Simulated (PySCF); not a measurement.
# P2: from the state search to spectroscopic constants

What are the lowest state that PBE0 finds, the bond length, vibrational wavenumber and bond energy of P2, and how much do these hang on the method?

Program: PySCF 2.14.0. Level of theory: P aug-cc-pV(D+d)Z, no relativity. These are calculated values, not measurements.

**1. Input**

The job is set up so:

```json
{"atoms": "P, P", "charge": "0", "basis": "P aug-cc-pV(D+d)Z", "Hamiltonian": "no relativity", "basis functions": "64", "electrons treated": "30", "masses in u": "30.9738, 30.9738", "levels": "PBE0, PBE, r²SCAN, PW91, MN15, PBEsol, CAM-B3LYP, HF, MP2, SCS-MP2, CCSD, CCSD(T)", "grid": "80 radial by 434 angular points", "occupations": "held fixed by the projection of orbital angular momentum", "dissociation limit": "P + P, each in its ground configuration", "starting distance in angstrom": "2.130", "values of 2S to try": "0, 2, 4"}
```

Started as:

```
$ OMP_NUM_THREADS=1 python dia.py task.json out
```

The runs that follow: PBE0 along the bond; Excited determinants; PBE (GGA); r²SCAN (meta-GGA); PW91; MN15 (hybrid meta-GGA); PBEsol (GGA); CAM-B3LYP; RHF (mean field); Correlated methods on the Hartree–Fock reference.

Q: Predict the outcome of this session. Wanted: for each run, Re; ωe; De.

**Answer**, as computed:

Lowest PBE0 solution found, without spin–orbit coupling: ¹Σg⁺ (singlet), closed shell. State 2 has its PBE0 minimum 2.31 eV higher. State 3 has its PBE0 minimum 3.38 eV higher. The other levels ran on the lowest alone.

```csv
level,Re (Å),ωe (cm⁻¹),De (eV)
RHF,1.860,912,1.56
RHF-MP2,1.938,717,4.30
RHF-SCS-MP2,1.932,732,4.32
RHF-CCSD,1.913,795,3.75
RHF-CCSD(T),1.929,757,4.11
PBE,1.914,780,5.18
PBEsol,1.909,786,5.50
PW91,1.912,779,5.20
r²SCAN,1.900,810,4.76
PBE0,1.890,830,4.73
MN15,1.870,857,4.96
CAM-B3LYP,1.877,853,4.70
measured,1.8934,780.77,n/a
```

De is counted to P + P in their ground configurations.

Measured values: Huber and Herzberg, Constants of Diatomic Molecules, 1979.

Differences from the measured constants:

| level | Re (mÅ) | ωe (%) |
| --- | --- | --- |
| RHF | -34 | +16.9 |
| RHF-MP2 | +45 | -8.2 |
| RHF-SCS-MP2 | +39 | -6.2 |
| RHF-CCSD | +19 | +1.8 |
| RHF-CCSD(T) | +35 | -3.0 |
| PBE | +20 | -0.1 |
| PBEsol | +15 | +0.7 |
| PW91 | +19 | -0.2 |
| r²SCAN | +6 | +3.8 |
| PBE0 | -4 | +6.4 |
| MN15 | -23 | +9.8 |
| CAM-B3LYP | -16 | +9.2 |

**Reading.** Judged by the measured constants: best bond length PBE0 (-4 mÅ), worst RHF-MP2 (+45 mÅ); best wavenumber PBE (-0.1 %), worst RHF (+16.9 %). Hartree–Fock falls on the short and stiff side, its usual fault. In a basis this small the correlated methods are far from their limit, so the ranking is that of method and basis together. Of the levels with a De here, RHF gives the least (1.56 eV) and PBEsol the most (5.50 eV). Between 2.23 and 2.38 Å the unrestricted PBE0 solution breaks spin symmetry (⟨S²⟩ = 1.18 at the latter), the first sign of the atoms' own spins.

Correlated steps freeze 10 core orbitals.

**Sources of the measured values.**

Huber and Herzberg, Constants of Diatomic Molecules, 1979 reports, for the gas: bond length Re 1.8934 Å; harmonic wavenumber ωe 780.77 cm⁻¹.
